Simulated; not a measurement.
Property card for InSb

InSb:
```xyz
2
Lattice="0.0000 3.2595 3.2595 3.2595 0.0000 3.2595 3.2595 3.2595 0.0000" Properties=species:S:1:pos:R:3 pbc="T T T"
Sb     4.8892     4.8892     4.8892
In     0.0000     0.0000     0.0000
```

Space group F-43m (No. 216), zinc blende; conventional cell a = b = c = 6.519 Å, α = β = γ = 90.00°.

Method: DFT-PBEsol with PAW potentials. Structure relaxed to zero pressure with the same functional. Other levels are named where they apply.

**Cell and energy**

- Volume per atom: 34.63 Å³
- Density: 5.67 g/cm³
- Formation energy from the elements (no fitted shifts): -0.077 eV/atom

**Electronic structure**

* **Electronic character**: no gap, with almost no states at the Fermi level (zero-gap or semimetallic)
* **Density of states at the Fermi level**: 0.00 states/eV per atom (mean over ±0.08 eV)
* **HSE06 gap on the PBEsol cell**: 0.37 eV (a hybrid on a coarse mesh can open a false gap in a semimetal)
* **Gap with spin–orbit coupling**: none (metallic)

**Mechanics**

Bulk modulus (Birch–Murnaghan fit): 42.7 GPa
Pressure derivative B′: 4.8
Elastic constants (relaxed ions, GPa): C11 = 61.2, C12 = 33.5, C44 = 27.2
Mechanical stability: stable (all eigenvalues of C positive)
Hill bulk and shear moduli: 42.7 and 20.7 GPa
Young's modulus: 53.6 GPa
Poisson's ratio: 0.29
Debye temperature from the elastic constants: 195 K

Measured values beside these (the calculation is for a static lattice, so differences also hold thermal and zero-point effects unless the basis says static lattice):

| quantity | measured | PBEsol | basis and source |
|---|---|---|---|
| gap (eV) | 0.26 | 0.00 (0.00 with spin–orbit coupling) | E0, Γ; static lattice; as given in arXiv:2302.06325 |
| a (Å) | 6.468 | 6.519 | static lattice; 0 K; static lattice: zero-point anharmonic expansion removed; as given in Daniel Mejia-Rodriguez, S. B. Trickey, Physical review. B. (2018), arXiv:1807.09216 |
| B₀ (GPa) | 46.1 | 42.7 | static lattice; 0 K; 0 K value with the zero-point phonon effect removed; as given in Daniel Mejia-Rodriguez, S. B. Trickey, Physical review. B. (2018), arXiv:1807.09216 |
| G_Hill (GPa) | 22.1 | 20.7 | temperature not stated; as given in Cormac Toher, Corey Oses, Jose J. Plata et al., Physical Review Materials (2017), arXiv:1611.05714 |
| C11 (GPa) | 69.2 | 61.2 | 0 K or low temperature; as given in J. Buckeridge, T. D. Veal, C. R. A. Catlow et al., Physical review. B. (2019), arXiv:1907.13063 |
| C12 (GPa) | 37.9 | 33.5 | 0 K or low temperature; as given in J. Buckeridge, T. D. Veal, C. R. A. Catlow et al., Physical review. B. (2019), arXiv:1907.13063 |
| C44 (GPa) | 31.3 | 27.2 | 0 K or low temperature; as given in J. Buckeridge, T. D. Veal, C. R. A. Catlow et al., Physical review. B. (2019), arXiv:1907.13063 |
| ΔH_f (eV/atom) | -0.16 | -0.08 | room temperature; 298 K; as given in Yubo Zhang, Daniil A. Kitchaev, Julia Yang et al., npj Computational Materials (2018), doi:10.1038/s41524-018-0065-z |

The cell was relaxed with PBEsol under the symmetry of its start. As this level gives no gap, shear constants depend on the k-mesh and smearing (Fermi–Dirac, 0.1 eV here). The references are the lowest solids computed at this level, not always the standard phases. Scalar-relativistic: spin–orbit coupling is off unless named, which matters more the heavier the elements.

Potentials: the later of the program's two PAW sets.
